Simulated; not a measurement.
# AlHS (singlet): wB97X-V, wB97M-V, B2PLYP over a scan of the scale of all distances, 6-31G, part 2 of 3

Gaussian basis; 6-31G, all electrons in the functionals, frozen cores in the correlation of double hybrids and RPA. Earlier steps stand in the parts before.

### Step 12. wB97M-V, 1.123

in.yaml reads:

```yaml
crystal:
  periodic: [false, false, false]
  atoms:
    - {symbol: Al, position_ang: [0.000000, 0.000000, 0.160701]}
    - {symbol: S, position_ang: [0.000000, 0.000000, -2.083951]}
    - {symbol: H, position_ang: [0.000000, 0.000000, 1.923250]}
basis:
  gaussian: {orbitals: 6-31G}
hamiltonian: {xc: {name: wB97M-V}}
output: {orbitals: {seedname: orbitals}}
```

The run is started by

```console
dft run in.yaml --threads 1 --pin off --events-out ev --progress --plain --max-ram 2393MiB
```

The log of the run:

```text
Functional definition: wB97M-V
  name "wB97M-V"
  cite "Mardirossian & Head-Gordon, J. Chem. Phys. 144, 214110 (2016) doi:10.1063/1.4952647"
  cite "Becke, J. Chem. Phys. 107, 8554 (1997) doi:10.1063/1.475007"
  cite "Vydrov & Van Voorhis, J. Chem. Phys. 133, 244103 (2010) doi:10.1063/1.3521275"
  # Of w^i u^j: cxij and so on, Table III.
  parameter omega = 0.3/bohr
  parameter cx = 0.15
  parameter cx01 = 1.007
  parameter cx10 = 0.259
  parameter css00 = 0.443
  parameter css04 = -1.437
  parameter css10 = -4.535
  parameter css20 = -3.390
  parameter css43 = 4.278
  parameter cos00 = 1.000
  parameter cos10 = 1.358
  parameter cos20 = 2.924
  parameter cos21 = -8.812
  parameter cos60 = -1.390
  parameter cos61 = 9.142
  parameter b = 6.0
  parameter c = 0.01
  gx(w, u) = 1 - cx + cx01*u + cx10*w
  gss(w, u) = css00 + css04*u^4 + css10*w + css20*w^2 + css43*w^4*u^3
  gos(w, u) = cos00 + cos10*w + (cos20 + cos21*u)*w^2 + (cos60 + cos61*u)*w^6
  exchange = spin_sum(e_x_unif_sr(omega)*gx(b97_w, b97_u_x)) + cx*exact_x_sr(omega) + exact_x_lr(omega)
  correlation = spin_sum(e_c_pw_mod_same_spin*gss(b97_w, b97_u_same))
      + integral(e_c_pw_mod_opposite_spin*gos(b97_w_opposite, b97_u_opposite)) + vv10(b, c)
310 factors; integrals over basis functions are off by at most 1.3e-4 eV
129 factors; integrals over basis functions are off by at most 3.3e-6 eV
mean field evaluation 1: about -17442.0054 eV, gradient 2.6e1 eV
mean field evaluation 2: about -17435.8097 eV, gradient 5.1e1 eV
mean field evaluation 4: about -17445.4388 eV, gradient 4.2e-1 eV
mean field evaluation 8: about -17445.4401 eV, gradient 2.3e-2 eV
mean field evaluation 16: about -17445.4401 eV, gradient 6.2e-5 eV
mean field -17445.44009196 eV, -641.1080984356 hartree, gradient 6.2e-5 eV, S^2 0.000000; 0 other end points of the search recorded, 0 dependent functions left out
reference -17445.44013232 eV, -641.1080999188 hartree; 15, 15 occupied and 13, 13 virtual orbitals, 310 factors
Total energy: -17445.44013232 eV, -641.1080999188 hartree
```

It took 1.8 s on 1 thread of Intel Xeon at 2.60GHz, shared host.

From 1.000: +0.444 eV.

### Step 13. wB97M-V, 1.302

in.yaml reads:

```yaml
crystal:
  periodic: [false, false, false]
  atoms:
    - {symbol: Al, position_ang: [0.000000, 0.000000, 0.186316]}
    - {symbol: S, position_ang: [0.000000, 0.000000, -2.416121]}
    - {symbol: H, position_ang: [0.000000, 0.000000, 2.229805]}
basis:
  gaussian: {orbitals: 6-31G}
magnetization: {spin_polarized: true, initial_magnetization: 0}
hamiltonian: {xc: {name: wB97M-V}}
output: {orbitals: {seedname: orbitals}}
```

The command is unchanged.

The log of the run:

```text
Functional definition: wB97M-V
  name "wB97M-V"
  cite "Mardirossian & Head-Gordon, J. Chem. Phys. 144, 214110 (2016) doi:10.1063/1.4952647"
  cite "Becke, J. Chem. Phys. 107, 8554 (1997) doi:10.1063/1.475007"
  cite "Vydrov & Van Voorhis, J. Chem. Phys. 133, 244103 (2010) doi:10.1063/1.3521275"
  # Of w^i u^j: cxij and so on, Table III.
  parameter omega = 0.3/bohr
  parameter cx = 0.15
  parameter cx01 = 1.007
  parameter cx10 = 0.259
  parameter css00 = 0.443
  parameter css04 = -1.437
  parameter css10 = -4.535
  parameter css20 = -3.390
  parameter css43 = 4.278
  parameter cos00 = 1.000
  parameter cos10 = 1.358
  parameter cos20 = 2.924
  parameter cos21 = -8.812
  parameter cos60 = -1.390
  parameter cos61 = 9.142
  parameter b = 6.0
  parameter c = 0.01
  gx(w, u) = 1 - cx + cx01*u + cx10*w
  gss(w, u) = css00 + css04*u^4 + css10*w + css20*w^2 + css43*w^4*u^3
  gos(w, u) = cos00 + cos10*w + (cos20 + cos21*u)*w^2 + (cos60 + cos61*u)*w^6
  exchange = spin_sum(e_x_unif_sr(omega)*gx(b97_w, b97_u_x)) + cx*exact_x_sr(omega) + exact_x_lr(omega)
  correlation = spin_sum(e_c_pw_mod_same_spin*gss(b97_w, b97_u_same))
      + integral(e_c_pw_mod_opposite_spin*gos(b97_w_opposite, b97_u_opposite)) + vv10(b, c)
310 factors; integrals over basis functions are off by at most 1.1e-4 eV
129 factors; integrals over basis functions are off by at most 5.8e-6 eV
mean field evaluation 1: about -17438.4807 eV, gradient 2.1e1 eV
mean field evaluation 2: about -17407.4261 eV, gradient 6.5e1 eV
mean field evaluation 4: about -17443.4565 eV, gradient 1.4e0 eV
mean field evaluation 8: about -17443.4950 eV, gradient 5.5e-2 eV
mean field evaluation 16: about -17443.4953 eV, gradient 3.3e-5 eV
mean field -17443.49526620 eV, -641.0366274070 hartree, gradient 1.6e-6 eV, S^2 0.000000; 2 other end points of the search recorded, 0 dependent functions left out
reference -17443.49530671 eV, -641.0366288959 hartree; 15, 15 occupied and 13, 13 virtual orbitals, 310 factors
Total energy: -17443.49530671 eV, -641.0366288959 hartree
```

Run time: 5.5 s. Hardware: 1 thread of Intel Xeon at 2.60GHz, shared host.

From the report: ⟨S²⟩ of the determinant 0.000 (pure singlet: 0.00).

From 1.000: +2.388 eV.

### Step 14. wB97M-V, 1.486

in.yaml reads:

```yaml
crystal:
  periodic: [false, false, false]
  atoms:
    - {symbol: Al, position_ang: [0.000000, 0.000000, 0.212647]}
    - {symbol: S, position_ang: [0.000000, 0.000000, -2.757570]}
    - {symbol: H, position_ang: [0.000000, 0.000000, 2.544924]}
basis:
  gaussian: {orbitals: 6-31G}
magnetization: {spin_polarized: true, initial_magnetization: 0}
hamiltonian: {xc: {name: wB97M-V}}
output: {orbitals: {seedname: orbitals}}
```

Launched as before.

The log of the run:

```text
Functional definition: wB97M-V
  name "wB97M-V"
  cite "Mardirossian & Head-Gordon, J. Chem. Phys. 144, 214110 (2016) doi:10.1063/1.4952647"
  cite "Becke, J. Chem. Phys. 107, 8554 (1997) doi:10.1063/1.475007"
  cite "Vydrov & Van Voorhis, J. Chem. Phys. 133, 244103 (2010) doi:10.1063/1.3521275"
  # Of w^i u^j: cxij and so on, Table III.
  parameter omega = 0.3/bohr
  parameter cx = 0.15
  parameter cx01 = 1.007
  parameter cx10 = 0.259
  parameter css00 = 0.443
  parameter css04 = -1.437
  parameter css10 = -4.535
  parameter css20 = -3.390
  parameter css43 = 4.278
  parameter cos00 = 1.000
  parameter cos10 = 1.358
  parameter cos20 = 2.924
  parameter cos21 = -8.812
  parameter cos60 = -1.390
  parameter cos61 = 9.142
  parameter b = 6.0
  parameter c = 0.01
  gx(w, u) = 1 - cx + cx01*u + cx10*w
  gss(w, u) = css00 + css04*u^4 + css10*w + css20*w^2 + css43*w^4*u^3
  gos(w, u) = cos00 + cos10*w + (cos20 + cos21*u)*w^2 + (cos60 + cos61*u)*w^6
  exchange = spin_sum(e_x_unif_sr(omega)*gx(b97_w, b97_u_x)) + cx*exact_x_sr(omega) + exact_x_lr(omega)
  correlation = spin_sum(e_c_pw_mod_same_spin*gss(b97_w, b97_u_same))
      + integral(e_c_pw_mod_opposite_spin*gos(b97_w_opposite, b97_u_opposite)) + vv10(b, c)
310 factors; integrals over basis functions are off by at most 1.2e-4 eV
130 factors; integrals over basis functions are off by at most 8.8e-6 eV
mean field evaluation 1: about -17433.5215 eV, gradient 2.4e1 eV
mean field evaluation 2: about -17346.4604 eV, gradient 7.4e1 eV
mean field evaluation 4: about -17441.4939 eV, gradient 1.7e0 eV
mean field evaluation 8: about -17441.6000 eV, gradient 2.3e-1 eV
mean field evaluation 16: about -17441.6007 eV, gradient 1.5e-4 eV
mean field evaluation 32: about -17441.9788 eV, gradient 3.9e-1 eV
mean field evaluation 64: about -17441.6995 eV, gradient 8.4e-2 eV
mean field evaluation 96: about -17441.9521 eV, gradient 5.4e-1 eV
mean field -17441.98888727 eV, -640.9812690026 hartree, gradient 3.1e-6 eV, S^2 1.030080; 10 other end points of the search recorded, 0 dependent functions left out
reference -17441.98892862 eV, -640.9812705219 hartree; 15, 15 occupied and 13, 13 virtual orbitals, 310 factors
Total energy: -17441.98892862 eV, -640.9812705219 hartree
```

Run time: 18 s. Hardware: 1 thread of Intel Xeon at 2.60GHz, shared host.

From the report: ⟨S²⟩ of the determinant 1.030 (pure singlet: 0.00). The determinant of wB97M-V (⟨S²⟩ 1.03) is far from a pure spin state, so its energy mixes those of several spin states; that is harmless only where they are near-degenerate.

From 1.000: +3.895 eV.

### Step 15. wB97M-V, 1.731

in.yaml reads:

```yaml
crystal:
  periodic: [false, false, false]
  atoms:
    - {symbol: Al, position_ang: [0.000000, 0.000000, 0.247706]}
    - {symbol: S, position_ang: [0.000000, 0.000000, -3.212217]}
    - {symbol: H, position_ang: [0.000000, 0.000000, 2.964511]}
basis:
  gaussian: {orbitals: 6-31G}
magnetization: {spin_polarized: true, initial_magnetization: 0}
hamiltonian: {xc: {name: wB97M-V}}
output: {orbitals: {seedname: orbitals}}
```

The command is unchanged.

The log of the run:

```text
Functional definition: wB97M-V
  name "wB97M-V"
  cite "Mardirossian & Head-Gordon, J. Chem. Phys. 144, 214110 (2016) doi:10.1063/1.4952647"
  cite "Becke, J. Chem. Phys. 107, 8554 (1997) doi:10.1063/1.475007"
  cite "Vydrov & Van Voorhis, J. Chem. Phys. 133, 244103 (2010) doi:10.1063/1.3521275"
  # Of w^i u^j: cxij and so on, Table III.
  parameter omega = 0.3/bohr
  parameter cx = 0.15
  parameter cx01 = 1.007
  parameter cx10 = 0.259
  parameter css00 = 0.443
  parameter css04 = -1.437
  parameter css10 = -4.535
  parameter css20 = -3.390
  parameter css43 = 4.278
  parameter cos00 = 1.000
  parameter cos10 = 1.358
  parameter cos20 = 2.924
  parameter cos21 = -8.812
  parameter cos60 = -1.390
  parameter cos61 = 9.142
  parameter b = 6.0
  parameter c = 0.01
  gx(w, u) = 1 - cx + cx01*u + cx10*w
  gss(w, u) = css00 + css04*u^4 + css10*w + css20*w^2 + css43*w^4*u^3
  gos(w, u) = cos00 + cos10*w + (cos20 + cos21*u)*w^2 + (cos60 + cos61*u)*w^6
  exchange = spin_sum(e_x_unif_sr(omega)*gx(b97_w, b97_u_x)) + cx*exact_x_sr(omega) + exact_x_lr(omega)
  correlation = spin_sum(e_c_pw_mod_same_spin*gss(b97_w, b97_u_same))
      + integral(e_c_pw_mod_opposite_spin*gos(b97_w_opposite, b97_u_opposite)) + vv10(b, c)
310 factors; integrals over basis functions are off by at most 2.0e-4 eV
130 factors; integrals over basis functions are off by at most 1.0e-5 eV
mean field evaluation 1: about -17425.1645 eV, gradient 2.8e1 eV
mean field evaluation 2: about -17313.0724 eV, gradient 7.0e1 eV
mean field evaluation 4: about -17439.2874 eV, gradient 7.3e0 eV
mean field evaluation 8: about -17439.8801 eV, gradient 7.3e-1 eV
mean field evaluation 16: about -17439.8946 eV, gradient 5.4e-4 eV
mean field evaluation 32: about -17440.4158 eV, gradient 3.9e-2 eV
mean field evaluation 64: about -17440.9344 eV, gradient 3.3e-1 eV
mean field evaluation 96: about -17439.8946 eV, gradient 9.2e-6 eV
mean field -17440.96571322 eV, -640.9436680497 hartree, gradient 1.1e-5 eV, S^2 1.047123; 9 other end points of the search recorded, 0 dependent functions left out
reference -17440.96575536 eV, -640.9436695981 hartree; 15, 15 occupied and 13, 13 virtual orbitals, 310 factors
Total energy: -17440.96575536 eV, -640.9436695981 hartree
```

It took 17 s on 1 thread of Intel Xeon at 2.60GHz, shared host.

From the report: ⟨S²⟩ of the determinant 1.047 (pure singlet: 0.00). The determinant of wB97M-V (⟨S²⟩ 1.05) is far from a pure spin state, so its energy mixes those of several spin states; that is harmless only where they are near-degenerate.

From 1.000: +4.918 eV.

### Step 16. wB97M-V, 2.014

in.yaml reads:

```yaml
crystal:
  periodic: [false, false, false]
  atoms:
    - {symbol: Al, position_ang: [0.000000, 0.000000, 0.288203]}
    - {symbol: S, position_ang: [0.000000, 0.000000, -3.737380]}
    - {symbol: H, position_ang: [0.000000, 0.000000, 3.449176]}
basis:
  gaussian: {orbitals: 6-31G}
magnetization: {spin_polarized: true, initial_magnetization: 0}
hamiltonian: {xc: {name: wB97M-V}}
output: {orbitals: {seedname: orbitals}}
```

Same command.

The log of the run:

```text
Functional definition: wB97M-V
  name "wB97M-V"
  cite "Mardirossian & Head-Gordon, J. Chem. Phys. 144, 214110 (2016) doi:10.1063/1.4952647"
  cite "Becke, J. Chem. Phys. 107, 8554 (1997) doi:10.1063/1.475007"
  cite "Vydrov & Van Voorhis, J. Chem. Phys. 133, 244103 (2010) doi:10.1063/1.3521275"
  # Of w^i u^j: cxij and so on, Table III.
  parameter omega = 0.3/bohr
  parameter cx = 0.15
  parameter cx01 = 1.007
  parameter cx10 = 0.259
  parameter css00 = 0.443
  parameter css04 = -1.437
  parameter css10 = -4.535
  parameter css20 = -3.390
  parameter css43 = 4.278
  parameter cos00 = 1.000
  parameter cos10 = 1.358
  parameter cos20 = 2.924
  parameter cos21 = -8.812
  parameter cos60 = -1.390
  parameter cos61 = 9.142
  parameter b = 6.0
  parameter c = 0.01
  gx(w, u) = 1 - cx + cx01*u + cx10*w
  gss(w, u) = css00 + css04*u^4 + css10*w + css20*w^2 + css43*w^4*u^3
  gos(w, u) = cos00 + cos10*w + (cos20 + cos21*u)*w^2 + (cos60 + cos61*u)*w^6
  exchange = spin_sum(e_x_unif_sr(omega)*gx(b97_w, b97_u_x)) + cx*exact_x_sr(omega) + exact_x_lr(omega)
  correlation = spin_sum(e_c_pw_mod_same_spin*gss(b97_w, b97_u_same))
      + integral(e_c_pw_mod_opposite_spin*gos(b97_w_opposite, b97_u_opposite)) + vv10(b, c)
310 factors; integrals over basis functions are off by at most 3.0e-4 eV
130 factors; integrals over basis functions are off by at most 1.7e-5 eV
mean field evaluation 1: about -17418.8299 eV, gradient 2.7e1 eV
mean field evaluation 2: about -17266.7885 eV, gradient 1.1e2 eV
mean field evaluation 4: about -17433.1492 eV, gradient 1.8e1 eV
mean field evaluation 8: about -17433.1507 eV, gradient 1.8e1 eV
mean field evaluation 16: about -17438.6518 eV, gradient 1.6e-5 eV
mean field evaluation 32: about -17440.0765 eV, gradient 5.3e-2 eV
mean field evaluation 64: about -17440.0625 eV, gradient 2.5e-2 eV
mean field evaluation 96: about -17439.9037 eV, gradient 7.6e-1 eV
mean field -17440.07669513 eV, -640.9109972376 hartree, gradient 4.0e-6 eV, S^2 1.138012; 9 other end points of the search recorded, 0 dependent functions left out
reference -17440.07673878 eV, -640.9109988414 hartree; 15, 15 occupied and 13, 13 virtual orbitals, 310 factors
Total energy: -17440.07673878 eV, -640.9109988414 hartree
```

Run time: 22 s. Hardware: 1 thread of Intel Xeon at 2.60GHz, shared host.

From the report: ⟨S²⟩ of the determinant 1.138 (pure singlet: 0.00). The determinant of wB97M-V (⟨S²⟩ 1.14) is far from a pure spin state, so its energy mixes those of several spin states; that is harmless only where they are near-degenerate.

From 1.000: +5.807 eV.

### Step 17. wB97M-V, 2.441

in.yaml reads:

```yaml
crystal:
  periodic: [false, false, false]
  atoms:
    - {symbol: Al, position_ang: [0.000000, 0.000000, 0.349307]}
    - {symbol: S, position_ang: [0.000000, 0.000000, -4.529764]}
    - {symbol: H, position_ang: [0.000000, 0.000000, 4.180457]}
basis:
  gaussian: {orbitals: 6-31G}
magnetization: {spin_polarized: true, initial_magnetization: 0}
hamiltonian: {xc: {name: wB97M-V}}
output: {orbitals: {seedname: orbitals}}
```

The command is unchanged.

The log of the run:

```text
Functional definition: wB97M-V
  name "wB97M-V"
  cite "Mardirossian & Head-Gordon, J. Chem. Phys. 144, 214110 (2016) doi:10.1063/1.4952647"
  cite "Becke, J. Chem. Phys. 107, 8554 (1997) doi:10.1063/1.475007"
  cite "Vydrov & Van Voorhis, J. Chem. Phys. 133, 244103 (2010) doi:10.1063/1.3521275"
  # Of w^i u^j: cxij and so on, Table III.
  parameter omega = 0.3/bohr
  parameter cx = 0.15
  parameter cx01 = 1.007
  parameter cx10 = 0.259
  parameter css00 = 0.443
  parameter css04 = -1.437
  parameter css10 = -4.535
  parameter css20 = -3.390
  parameter css43 = 4.278
  parameter cos00 = 1.000
  parameter cos10 = 1.358
  parameter cos20 = 2.924
  parameter cos21 = -8.812
  parameter cos60 = -1.390
  parameter cos61 = 9.142
  parameter b = 6.0
  parameter c = 0.01
  gx(w, u) = 1 - cx + cx01*u + cx10*w
  gss(w, u) = css00 + css04*u^4 + css10*w + css20*w^2 + css43*w^4*u^3
  gos(w, u) = cos00 + cos10*w + (cos20 + cos21*u)*w^2 + (cos60 + cos61*u)*w^6
  exchange = spin_sum(e_x_unif_sr(omega)*gx(b97_w, b97_u_x)) + cx*exact_x_sr(omega) + exact_x_lr(omega)
  correlation = spin_sum(e_c_pw_mod_same_spin*gss(b97_w, b97_u_same))
      + integral(e_c_pw_mod_opposite_spin*gos(b97_w_opposite, b97_u_opposite)) + vv10(b, c)
311 factors; integrals over basis functions are off by at most 3.1e-4 eV
130 factors; integrals over basis functions are off by at most 2.3e-5 eV
mean field evaluation 1: about -17416.0233 eV, gradient 2.6e1 eV
mean field evaluation 2: about -17156.0235 eV, gradient 5.7e1 eV
mean field evaluation 4: about -17436.4232 eV, gradient 8.3e0 eV
mean field evaluation 8: about -17437.3142 eV, gradient 8.4e-1 eV
mean field evaluation 16: about -17437.3241 eV, gradient 9.0e-5 eV
mean field evaluation 32: about -17439.1342 eV, gradient 8.6e-1 eV
mean field evaluation 64: about -17439.5224 eV, gradient 3.1e-4 eV
mean field evaluation 96: about -17438.5885 eV, gradient 3.4e0 eV
mean field evaluation 128: about -17439.5176 eV, gradient 2.8e-1 eV
mean field -17439.52244433 eV, -640.8906288962 hartree, gradient 1.2e-6 eV, S^2 1.694541; 14 other end points of the search recorded, 0 dependent functions left out
reference -17439.52248785 eV, -640.8906304955 hartree; 15, 15 occupied and 13, 13 virtual orbitals, 311 factors
Total energy: -17439.52248785 eV, -640.8906304955 hartree
```

It took 94 s on 1 thread of Intel Xeon at 2.60GHz, shared host.

From the report: ⟨S²⟩ of the determinant 1.695 (pure singlet: 0.00). The determinant of wB97M-V (⟨S²⟩ 1.69) is far from a pure spin state, so its energy mixes those of several spin states; that is harmless only where they are near-degenerate.

From 1.000: +6.361 eV.

[end of part 2 of 3]
